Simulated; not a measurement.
# AlSiH4 (doublet): correlated methods under varied settings at distance Al1–H4 along a hydrogen transfer = 2.160 Å

Aim: run AlSiH4 (doublet) at one geometry under a spread of methods and options, and see what each costs and gives.

Program: an electronic-structure code, Gaussian basis. Level of theory: the settings change from run to run. These are calculated values, not measurements.

7 further runs of the same task are left out: 7 that didn't finish.

**1. What is computed**

The geometry derives from fragments relaxed apart (PBE0/def2-TZVP) and kept rigid, so it is no stationary point. A hydrogen atom is moved between rigid fragments.

6 atoms, charge 0, spin multiplicity 2.

Atoms are counted from 1 here; the program's logs count them from 0.

Bond lengths: Al1–H2 1.586 Å, Al1–H3 1.586 Å, H4–Si5 1.670 Å, Si5–H6 1.532 Å. Angles: H2–Al1–H3 120.0°, H4–Si5–H6 105.0°.

**2. HF/STO-3G**

File in.yaml:

```yaml
crystal:
  periodic: [false, false, false]
  atoms:
    - {symbol: Al, position_ang: [-1.902004, 0.025233, 0.000000]}
    - {symbol: H, position_ang: [-2.694928, 1.398618, 0.000000]}
    - {symbol: H, position_ang: [-2.694928, -1.348151, 0.000000]}
    - {symbol: H, position_ang: [0.257996, 0.025233, 0.000000]}
    - {symbol: Si, position_ang: [1.927996, 0.025233, 0.000000]}
    - {symbol: H, position_ang: [2.324430, -1.454280, 0.000000]}
basis:
  gaussian: {orbitals: STO-3G}
magnetization: {spin_polarized: false, initial_magnetization: 1}
hamiltonian: {xc: hf}
accuracy: high
scf: {lower_state_search: light}
output: {orbitals: {seedname: orbitals}}
```

On the command line:

```console
$ dft run in.yaml --threads 1 --pin off --events-out ev --progress --plain --max-ram 2393MiB
```

What it wrote:

```text
Functional definition: HF
  name "HF"
  cite "Fock, Z. Phys. 61, 126 (1930) doi:10.1007/BF01340294"
  parent pbe
  exchange = exact_x
  correlation = 0
358 factors; integrals over basis functions are off by at most 6.4e-9 eV
mean field evaluation 1: about -14331.2693 eV, gradient 1.1e1 eV
mean field evaluation 2: about -14331.2955 eV, gradient 1.1e1 eV
mean field evaluation 4: about -14332.4910 eV, gradient 8.4e-1 eV
mean field evaluation 8: about -14332.5042 eV, gradient 8.3e-4 eV
mean field evaluation 16: about -14331.8757 eV, gradient 5.1e-1 eV
mean field -14332.50418205 eV, -526.7098137700 hartree, gradient 2.1e-8 eV, S^2 0.750000; 1 other end points of the search recorded, 0 dependent functions left out
reference -14332.50418205 eV, -526.7098137700 hartree; 16, 15 occupied and 6, 7 virtual orbitals, 358 factors
Total energy: -14332.50418205 eV, -526.7098137700 hartree
```

It took 0.18 s on 1 thread of Arm Neoverse V1, shared host.

**3. HF/cc-pVDZ**

in.yaml: that of step 2 with these lines changed.

```diff
@@ -10,3 +10,3 @@
 basis:
-  gaussian: {orbitals: STO-3G}
+  gaussian: {orbitals: cc-pVDZ, fitting: {mean_field: def2-universal-jkfit}}
 magnetization: {spin_polarized: false, initial_magnetization: 1}
@@ -14,3 +14,2 @@
 accuracy: high
-scf: {lower_state_search: light}
-output: {orbitals: {seedname: orbitals}}
+output: {forces: true, orbitals: {seedname: orbitals}}
```

The command is unchanged.

What it wrote, cut to the lines that bear on the results:

```text
Functional definition: HF
  name "HF"
  cite "Fock, Z. Phys. 61, 126 (1930) doi:10.1007/BF01340294"
  parent pbe
[...]
328 factors; integrals over basis functions are off by at most 4.1e-1 eV
[...]
mean field -14504.22124927 eV, -533.0202995964 hartree, gradient 4.8e-8 eV, S^2 0.750000; 3 other end points of the search recorded, 0 dependent functions left out
[...]
reference -14504.22124927 eV, -533.0202995964 hartree; 16, 15 occupied and 40, 41 virtual orbitals, 328 factors
Total energy: -14504.22124927 eV, -533.0202995964 hartree
Atom 0 at    -1.902004     0.025233     0.000000 Å, force     1.452255    -0.220526    -0.000000 eV/Å
Atom 1 at    -2.694928     1.398618     0.000000 Å, force     0.496658    -0.016702    -0.000000 eV/Å
Atom 2 at    -2.694928    -1.348151     0.000000 Å, force     0.408224     0.051864     0.000000 eV/Å
Atom 3 at     0.257996     0.025233     0.000000 Å, force    -2.918991    -0.158796     0.000000 eV/Å
Atom 4 at     1.927996     0.025233     0.000000 Å, force     1.088452     0.461940    -0.000000 eV/Å
Atom 5 at     2.324430    -1.454280     0.000000 Å, force    -0.526598    -0.117780     0.000000 eV/Å
Dipole moment:    -1.122600    -0.018561     0.000000 e Å
```

Run time: 0.87 s. Hardware: 1 thread of Arm Neoverse V1, shared host.

**4. MP2 on UHF/cc-pVDZ**

in.yaml: that of step 3 with these lines changed.

```diff
@@ -10,6 +10,6 @@
 basis:
-  gaussian: {orbitals: cc-pVDZ, fitting: {mean_field: def2-universal-jkfit}}
-magnetization: {spin_polarized: false, initial_magnetization: 1}
-hamiltonian: {xc: hf}
+  gaussian: {orbitals: cc-pVDZ}
+magnetization: {spin_polarized: true, initial_magnetization: 1}
+correlation: {method: mp2, electrons: outside_noble_gas}
 accuracy: high
-output: {forces: true, orbitals: {seedname: orbitals}}
+scf: {lower_state_search: off}
```

Launched as before.

What it wrote, cut to the lines that bear on the results:

```text
Functional definition: HF
  name "HF"
  cite "Fock, Z. Phys. 61, 126 (1930) doi:10.1007/BF01340294"
  parent pbe
[...]
1198 factors; integrals over basis functions are off by at most 3.7e-9 eV
[...]
mean field -14504.40381940 eV, -533.0270089248 hartree, gradient 3.0e-8 eV, S^2 1.177786; 0 other end points of the search recorded, 0 dependent functions left out
10 core orbitals not correlated: weight in the atoms' cores, before any rotation towards them, 1.000 or more for the frozen orbitals, at most 0.000 for the correlated occupied ones
reference -14504.40381940 eV, -533.0270089248 hartree; 6, 5 occupied and 40, 41 virtual orbitals, 1198 factors
second order -4.04842758 eV of doubles, -0.00000000 eV of singles
Total energy: -14508.45224698 eV, -533.1757858943 hartree
Checks for a lower state left out: stability, starts, cluster_reference, orbital_swaps, neighbouring_geometries, increment
```

Run time: 1.1 s. Hardware: 1 thread of Arm Neoverse V1, shared host.

From the report: ⟨S²⟩ of the determinant 1.178 (pure doublet: 0.75).

**5. CCSD(T) on ROHF/cc-pVDZ**

in.yaml: that of step 4 with these lines changed.

```diff
@@ -11,5 +11,4 @@
   gaussian: {orbitals: cc-pVDZ}
-magnetization: {spin_polarized: true, initial_magnetization: 1}
-correlation: {method: mp2, electrons: outside_noble_gas}
+magnetization: {spin_polarized: false, initial_magnetization: 1}
+correlation: {method: ccsd_t, electrons: outside_noble_gas}
 accuracy: high
-scf: {lower_state_search: off}
```

Launched as before.

What it wrote, cut to the lines that bear on the results:

```text
Functional definition: HF
  name "HF"
  cite "Fock, Z. Phys. 61, 126 (1930) doi:10.1007/BF01340294"
  parent pbe
[...]
1198 factors; integrals over basis functions are off by at most 3.7e-9 eV
[...]
mean field -14504.22050672 eV, -533.0202723083 hartree, gradient 5.1e-8 eV, S^2 0.750000; 7 other end points of the search recorded, 0 dependent functions left out
[...]
determinant -14504.22050672 eV, -533.0202723083 hartree, with singles and doubles -14509.86974598 eV, -533.2278780220 hartree
determinant -14503.99178073 eV, -533.0118667832 hartree, with singles and doubles -14509.55308155 eV, -533.2162408188 hartree
determinant -14501.54244255 eV, -532.9218552650 hartree, with singles and doubles -14507.45443390 eV, -533.1391169400 hartree
determinant -14504.22050672 eV, -533.0202723083 hartree, with singles and doubles -14509.87014554 eV, -533.2278927052 hartree
determinant -14503.99178073 eV, -533.0118667832 hartree, with singles and doubles -14509.55284917 eV, -533.2162322790 hartree
10 core orbitals not correlated: weight in the atoms' cores, before any rotation towards them, 1.000 or more for the frozen orbitals, at most 0.000 for the correlated occupied ones
reference -14504.22050672 eV, -533.0202723083 hartree; 6, 5 occupied and 40, 41 virtual orbitals, 1198 factors
second order -4.32857699 eV of doubles, -0.06284568 eV of singles
cycle   1  -5.64963515 eV  change    3.7e-6 eV  update   6.0e-6
[...]
cycle  20  -5.64963672 eV  change   7.2e-10 eV  update  8.7e-10
perturbative correction -0.16486965 eV, -0.0060588479 hartree
Total energy: -14510.03501309 eV, -533.2339514761 hartree
```

Wall time 14 s (1 thread of Arm Neoverse V1, shared host).

From the report: correlation -5.8145 eV; T1 0.033; largest double amplitude 0.10.

**6. All runs side by side**

Where basis and cores are those of an earlier UCCSDT(Q)/cc-pVDZ run (-14510.1023 eV), and the state is the same kind, the miss against it is given.

```csv
level,correlated,functions,energy (eV),from UCCSDT(Q) (meV),time
HF/STO-3G,,22,-14332.5042,,0.18 s
HF/cc-pVDZ,,56,-14504.2212,5881.1,0.87 s
MP2 on UHF/cc-pVDZ,outside noble gas,56,-14508.4522,1650.1,1.1 s
CCSD(T) on ROHF/cc-pVDZ,outside noble gas,56,-14510.0350,67.3,14 s
```

**7. What came out**

| quantity | value |
| --- | --- |
| runs | 4 |
| quickest | HF/STO-3G, 0.18 s |
| slowest | CCSD(T) on ROHF/cc-pVDZ, 14 s |

Total energies in different bases, with other cores or another treatment of relativity can't be set against each other. CCSD(T) on ROHF/cc-pVDZ took 78 times as long as HF/STO-3G; the jobs differ in more than the method. Among the correlated runs with a miss given, it spans +67 to +1650 meV. Hartree-Fock, CASSCF and CASCI lack dynamic correlation by design.
